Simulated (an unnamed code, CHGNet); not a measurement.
Ladder of methods for the enthalpy of formation of rock-salt MgS

Reference value: -1.79 eV/atom (measured, 298 K, no zero-point or thermal correction; as tabulated in Zhang et al. (2018), doi:10.1038/s41524-018-0065-z).

### Question
What do CHGNet-r²SCAN, LDA, PBE, PBE-D3(BJ), r²SCAN-D4 give, and how far is each from the reference?

### Answer

| level (code) | value (eV/atom) | difference (eV/atom) |
|---|---|---|
| CHGNet-r²SCAN (CHGNet) | -1.701 | +0.089 |
| LDA (unnamed code) | -1.542 | +0.248 |
| PBE (unnamed code) | -1.443 | +0.347 |
| PBE-D3(BJ) (unnamed code) | -1.557 | +0.233 |
| r²SCAN-D4 (unnamed code) | -1.723 | +0.067 |

Of these levels r²SCAN-D4 (+0.067 eV/atom) comes nearest. PBE (+0.347 eV/atom) misses by most. No level tried lands within 0.05 eV/atom. All 5 levels lie above the reference.

The measured value isn't corrected to a static lattice, so vibrations enter the comparison.  Each level is taken at its own relaxed cell. With r²SCAN-D4, an interatomic distance lies near a switch of the dispersion term, which can move the relaxed cell. The unnamed code's density-functional and Hartree–Fock values are scalar-relativistic unless marked +SOC, with PAW data made under PBE.

Machine-learned potentials (CHGNet-r²SCAN) are trained on DFT data, which may include these solids.

Differences are worked out from the printed values.

The unnamed code is a quantum-chemistry and plane-wave program.
